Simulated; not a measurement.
# C2H5FO: one molecule under many settings

Aim: run C2H5FO under a spread of inputs, and see what each costs and gives.

Method: the settings change from run to run; program: unnamed code, Gaussian basis.

### 1 The relaxed structure

The structure was relaxed beforehand with PBE0-D4 in a triple-zeta def2 set.

SMILES `CC(O)F`, 9 atoms, charge 0, spin multiplicity 1.

Atoms are counted from 1 here; the program's logs count them from 0.

Bond lengths: C1–C2 1.500 Å, C1–H5 1.091 Å, C1–H6 1.091 Å, C1–H7 1.090 Å, C2–O3 1.377 Å, C2–F4 1.391 Å, C2–H8 1.098 Å, O3–H9 0.962 Å. Angles: C2–C1–H5 109.3°, C2–C1–H6 110.0°, C2–C1–H7 110.0°, H5–C1–H6 109.0°, H5–C1–H7 109.3°, H6–C1–H7 109.2°, C1–C2–O3 109.2°, C1–C2–F4 109.1°, C1–C2–H8 112.4°, O3–C2–F4 109.4°, O3–C2–H8 111.6°, F4–C2–H8 105.0°, C2–O3–H9 108.9°.

Coordinates:

| atom | x (Å) | y (Å) | z (Å) |
| --- | --- | --- | --- |
| C1 | -0.77818 | -0.03909 | -0.65862 |
| C2 | 0.45406 | 0.17744 | 0.16796 |
| O3 | 0.34627 | -0.53895 | 1.33846 |
| F4 | 1.56394 | -0.26604 | -0.54363 |
| H5 | -0.91378 | -1.10793 | -0.83054 |
| H6 | -1.65158 | 0.35023 | -0.13421 |
| H7 | -0.67898 | 0.47071 | -1.61689 |
| H8 | 0.64688 | 1.24133 | 0.36079 |
| H9 | 1.09986 | -0.33401 | 1.89969 |

### 2 CCSD(T)/STO-3G

This run has correlated electrons set to outside_noble_gas.

in.yaml reads:

```yaml
crystal:
  periodic: [false, false, false]
  atoms:
    - {symbol: C, position_ang: [-0.778179, -0.039085, -0.658619]}
    - {symbol: C, position_ang: [0.454061, 0.177441, 0.167961]}
    - {symbol: O, position_ang: [0.346275, -0.538946, 1.338456]}
    - {symbol: F, position_ang: [1.563941, -0.266038, -0.543630]}
    - {symbol: H, position_ang: [-0.913780, -1.107929, -0.830544]}
    - {symbol: H, position_ang: [-1.651584, 0.350226, -0.134208]}
    - {symbol: H, position_ang: [-0.678976, 0.470708, -1.616887]}
    - {symbol: H, position_ang: [0.646882, 1.241330, 0.360785]}
    - {symbol: H, position_ang: [1.099859, -0.334006, 1.899687]}
basis:
  gaussian: {orbitals: STO-3G}
hamiltonian: {xc: {name: HF}}
correlation: {method: ccsd_t, electrons: outside_noble_gas}
```

Run with:

```sh
> dft run in.yaml --threads 2 --pin off --events-out ev --progress --plain --max-ram 4352MiB
```

Standard output:

```text
Functional definition: HF
  name "HF"
  cite "Fock, Z. Phys. 61, 126 (1930) doi:10.1007/BF01340294"
  parent pbe
  exchange = exact_x
  correlation = 0
360 factors; integrals over basis functions are off by at most 3.6e-5 eV
mean field evaluation 1: about -6788.4005 eV, gradient 2.9e1 eV
mean field evaluation 2: about -6788.6314 eV, gradient 2.9e1 eV
mean field evaluation 4: about -6791.6609 eV, gradient 1.7e0 eV
mean field evaluation 8: about -6791.6727 eV, gradient 3.0e-4 eV
mean field evaluation 16: about -6791.6720 eV, gradient 4.1e-1 eV
mean field -6791.67274661 eV, -249.5893698770 hartree, gradient 1.7e-6 eV, S^2 0.000000; 0 other end points of the search recorded, 0 dependent functions left out
4 core orbitals not correlated: weight in the atoms' cores, before any rotation towards them, 1.000 or more for the frozen orbitals, at most 0.000 for the correlated occupied ones
reference -6791.67274661 eV, -249.5893698770 hartree; 13, 13 occupied and 8, 8 virtual orbitals, 360 factors
second order -4.05667566 eV of doubles, -0.00000000 eV of singles
cycle   1  -4.91221240 eV  change   -8.6e-1 eV  update   7.0e-2
cycle   2  -5.30693559 eV  change   -3.9e-1 eV  update   2.5e-2
cycle   3  -5.34705487 eV  change   -4.0e-2 eV  update   6.2e-3
cycle   4  -5.35102854 eV  change   -4.0e-3 eV  update   1.8e-3
cycle   5  -5.35108944 eV  change   -6.1e-5 eV  update   4.5e-4
cycle   6  -5.35112519 eV  change   -3.6e-5 eV  update   1.3e-4
cycle   7  -5.35110135 eV  change    2.4e-5 eV  update   3.8e-5
cycle   8  -5.35109444 eV  change    6.9e-6 eV  update   1.5e-5
perturbative correction -0.06500411 eV, -0.0023888571 hartree
Total energy: -6797.08884517 eV, -249.7884078276 hartree
```

Wall time 0.98 s (2 threads of Intel Xeon at 2.50GHz, shared host).

T1 0.007.

### 3 SPW92/def2-TZVP

Options: unrestricted orbitals, relativity set to scalar.

Changes to in.yaml since step 2:

```diff
@@ -13,4 +13,4 @@
 basis:
-  gaussian: {orbitals: STO-3G}
-hamiltonian: {xc: {name: HF}}
-correlation: {method: ccsd_t, electrons: outside_noble_gas}
+  gaussian: {orbitals: def2-TZVP}
+magnetization: {spin_polarized: true, initial_magnetization: 0}
+hamiltonian: {xc: {name: SPW92}, pseudopotentials: {relativity: scalar}}
```

Same command.

Standard output:

```text
Functional definition: SPW92
  name "SPW92"
  cite "Dirac, Proc. Camb. Phil. Soc. 26, 376 (1930) doi:10.1017/S0305004100016108"
  cite "Slater, Phys. Rev. 81, 385 (1951) doi:10.1103/PhysRev.81.385"
  cite "Perdew & Wang, Phys. Rev. B 45, 13244 (1992) doi:10.1103/PhysRevB.45.13244"
  exchange = slater_x
  correlation = pw_c
887 factors; their error is unknown
mean field evaluation 1: about -6863.9842 eV, gradient 5.2e1 eV
mean field evaluation 2: about -6844.8136 eV, gradient 8.4e1 eV
mean field evaluation 4: about -6874.5058 eV, gradient 6.7e0 eV
mean field evaluation 8: about -6874.6589 eV, gradient 1.5e-1 eV
mean field evaluation 16: about -6874.6310 eV, gradient 2.2e-4 eV
mean field -6874.63098973 eV, -252.6380290802 hartree, gradient 1.4e-5 eV, S^2 0.000000; 0 other end points of the search recorded, 0 dependent functions left out
reference -6874.63102036 eV, -252.6380302060 hartree; 17, 17 occupied and 137, 137 virtual orbitals, 887 factors
Total energy: -6874.63102036 eV, -252.6380302060 hartree
Relativity: scalar
```

It took 4.4 s on 2 threads of Intel Xeon at 2.50GHz, shared host.

⟨S²⟩ 0.000.

### 4 B97/aug-cc-pVTZ

This run has density fitting with cc-pVTZ-jkfit, high accuracy.

Changes to in.yaml since step 3:

```diff
@@ -13,4 +13,5 @@
 basis:
-  gaussian: {orbitals: def2-TZVP}
-magnetization: {spin_polarized: true, initial_magnetization: 0}
-hamiltonian: {xc: {name: SPW92}, pseudopotentials: {relativity: scalar}}
+  gaussian: {orbitals: aug-cc-pVTZ, fitting: {mean_field: cc-pVTZ-jkfit}}
+hamiltonian: {xc: {name: B97}}
+accuracy: high
+output: {forces: true}
```

The command is unchanged.

Standard output, cut to the lines that bear on the results:

```text
Functional definition: B97
  name "B97"
  cite "Becke, J. Chem. Phys. 107, 8554 (1997) doi:10.1063/1.475007"
[...]
      + integral(e_c_pw_opposite_spin*poly(b97_u_opposite, cos0, cos1, cos2))
466 factors; integrals over basis functions are off by at most 8.3e-1 eV
[...]
mean field -6920.13763549 eV, -254.3103674664 hartree, gradient 2.3e-8 eV, S^2 0.000000; 0 other end points of the search recorded, 0 dependent functions left out
[...]
reference -6920.13763882 eV, -254.3103675890 hartree; 17, 17 occupied and 282, 282 virtual orbitals, 466 factors
Total energy: -6920.13763882 eV, -254.3103675890 hartree
Atom 0 at    -0.778179    -0.039085    -0.658619 Å, force    -0.264901    -0.033411    -0.181904 eV/Å
Atom 1 at     0.454061     0.177441     0.167961 Å, force    -0.034753     0.331854     0.017809 eV/Å
Atom 2 at     0.346275    -0.538946     1.338456 Å, force    -0.009986    -0.179376     0.347894 eV/Å
Atom 3 at     1.563941    -0.266038    -0.543630 Å, force     0.348808    -0.115547    -0.210451 eV/Å
Atom 4 at    -0.913780    -1.107929    -0.830544 Å, force    -0.019904    -0.021550    -0.015775 eV/Å
Atom 5 at    -1.651584     0.350226    -0.134208 Å, force    -0.029139     0.008617     0.002300 eV/Å
Atom 6 at    -0.678976     0.470708    -1.616887 Å, force    -0.011174     0.009147    -0.024092 eV/Å
Atom 7 at     0.646882     1.241330     0.360785 Å, force     0.007142     0.012848     0.011997 eV/Å
Atom 8 at     1.099859    -0.334006     1.899687 Å, force     0.013906    -0.012583     0.052222 eV/Å
Dipole moment:    -0.100877     0.291536     0.144300 e Å
```

Wall time 63 s (2 threads of Intel Xeon at 2.50GHz, shared host); peak memory 0.66 GiB.

Largest force 0.423 eV/Å, dipole 1.64 D.

### 5 r2SCANh/cc-pVTZ-DK

Set apart from the defaults: charge +1, multiplicity 2, D4 dispersion, the search for lower states set to off.

Changes to in.yaml since step 4:

```diff
@@ -13,5 +13,6 @@
 basis:
-  gaussian: {orbitals: aug-cc-pVTZ, fitting: {mean_field: cc-pVTZ-jkfit}}
-hamiltonian: {xc: {name: B97}}
-accuracy: high
-output: {forces: true}
+  gaussian: {orbitals: cc-pVTZ-DK}
+total_charge: 1
+magnetization: {spin_polarized: true, initial_magnetization: 1}
+hamiltonian: {xc: {name: r2SCANh}, dispersion: d4}
+scf: {lower_state_search: off}
```

The command is unchanged.

Standard output, cut to the lines that bear on the results:

```text
Functional definition: r2SCANh
  name "r2SCANh"
  cite "Bursch, Neugebauer, Ehlert & Grimme, J. Chem. Phys. 156, 134105 (2022) doi:10.1063/5.0086040"
  cite "Furness, Kaplan, Ning, Perdew & Sun, J. Phys. Chem. Lett. 11, 8208 (2020) doi:10.1021/acs.jpclett.0c02405"
  cite "Furness, Kaplan, Ning, Perdew & Sun, J. Phys. Chem. Lett. 11, 9248 (2020) doi:10.1021/acs.jpclett.0c03077"
  parent r2scan
[...]
943 factors; their error is unknown
[...]
mean field -6911.85229857 eV, -254.0058869507 hartree, gradient 4.1e-6 eV, S^2 0.755920; 0 other end points of the search recorded, 0 dependent functions left out
reference -6911.85230699 eV, -254.0058872601 hartree; 17, 16 occupied and 173, 174 virtual orbitals, 943 factors
Total energy: -6911.87494569 eV, -254.0067192170 hartree
Relativity: scalar
Checks for a lower state left out: stability, starts, cluster_reference, orbital_swaps, neighbouring_geometries, increment
```

It took 12 s on 2 threads of Intel Xeon at 2.50GHz, shared host; peak memory 0.41 GiB.

⟨S²⟩ 0.756.

### 6 r2SCAN50/6-31G

Set apart from the defaults: relativity set to none.

Changes to in.yaml since step 5:

```diff
@@ -13,6 +13,4 @@
 basis:
-  gaussian: {orbitals: cc-pVTZ-DK}
-total_charge: 1
-magnetization: {spin_polarized: true, initial_magnetization: 1}
-hamiltonian: {xc: {name: r2SCANh}, dispersion: d4}
-scf: {lower_state_search: off}
+  gaussian: {orbitals: 6-31G}
+hamiltonian: {xc: {name: r2SCAN50}, pseudopotentials: {relativity: none}}
+output: {forces: true}
```

Launched as before.

Standard output, cut to the lines that bear on the results:

```text
Functional definition: r2SCAN50
  name "r2SCAN50"
  cite "Bursch, Neugebauer, Ehlert & Grimme, J. Chem. Phys. 156, 134105 (2022) doi:10.1063/5.0086040"
  cite "Furness, Kaplan, Ning, Perdew & Sun, J. Phys. Chem. Lett. 11, 8208 (2020) doi:10.1021/acs.jpclett.0c02405"
  cite "Furness, Kaplan, Ning, Perdew & Sun, J. Phys. Chem. Lett. 11, 9248 (2020) doi:10.1021/acs.jpclett.0c03077"
  parent r2scan
[...]
564 factors; integrals over basis functions are off by at most 2.3e-4 eV
[...]
mean field -6912.23479308 eV, -254.0199433645 hartree, gradient 5.3e-5 eV, S^2 0.000000; 0 other end points of the search recorded, 0 dependent functions left out
[...]
reference -6912.23479609 eV, -254.0199434753 hartree; 17, 17 occupied and 29, 29 virtual orbitals, 564 factors
Total energy: -6912.23479609 eV, -254.0199434753 hartree
Atom 0 at    -0.778179    -0.039085    -0.658619 Å, force     0.025131     0.039405     0.035758 eV/Å
Atom 1 at     0.454061     0.177441     0.167961 Å, force    -1.151627     0.917081    -0.323189 eV/Å
Atom 2 at     0.346275    -0.538946     1.338456 Å, force     0.250932     0.038991     0.441614 eV/Å
Atom 3 at     1.563941    -0.266038    -0.543630 Å, force     0.814215    -0.334088    -0.543275 eV/Å
Atom 4 at    -0.913780    -1.107929    -0.830544 Å, force     0.053891     0.280208     0.059116 eV/Å
Atom 5 at    -1.651584     0.350226    -0.134208 Å, force     0.222241    -0.128145    -0.132012 eV/Å
Atom 6 at    -0.678976     0.470708    -1.616887 Å, force    -0.024405    -0.141266     0.217718 eV/Å
Atom 7 at     0.646882     1.241330     0.360785 Å, force    -0.101633    -0.362029    -0.064740 eV/Å
Atom 8 at     1.099859    -0.334006     1.899687 Å, force    -0.088744    -0.310157     0.309010 eV/Å
Dipole moment:    -0.076092     0.381545     0.165428 e Å
```

It took 3 s on 2 threads of Intel Xeon at 2.50GHz, shared host.

Largest force 1.507 eV/Å, dipole 2.03 D.

(Continued in part 2 of 2.)
